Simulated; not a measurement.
Antifluorite Mg2Ge, treated with PBE0 (plane waves, PAW).

Numerical settings: plane-wave cutoff 500 eV, 8×8×8 k mesh, Fermi–Dirac smearing 0.05 eV, scalar-relativistic PAW data made under PBE.

Cell (relaxed with PBEsol):

Mg2Ge is modelled in the cubic space group Fm-3m (No. 225), the anti-fluorite structure, Pearson symbol cF12. Conventional cell: a = b = c = 6.364 Å, α = β = γ = 90.00°. Mg on 8c is coordinated by 4 Ge at 2.756 Å (tetrahedral). Ge on 4a is surrounded by 8 Mg at 2.756 Å (cubic). (Neighbours: up to the widest gap in distance over summed covalent radii, below 1.35, at either atom; cation-cation and far metal-metal contacts left out.)
(The calculation used a cell of 3 atoms; values per cell refer to that cell.)

Question: What does this level give for the band gap?

Answer: 
* **band gap**: 1.09 eV (on the SCF k mesh)

Measured, for comparison: band gap 0.74 eV (temperature not stated, no zero-point or thermal correction, indirect, Γ–X; as tabulated in Ryu et al. (2019), arXiv:1905.06140).

Note: cell and atoms aren't relaxed at this level (pressure 0.3 GPa).

Spin–orbit coupling is not included.

Static lattice: no zero-point or thermal effects.

The result took very roughly 90 core-seconds.
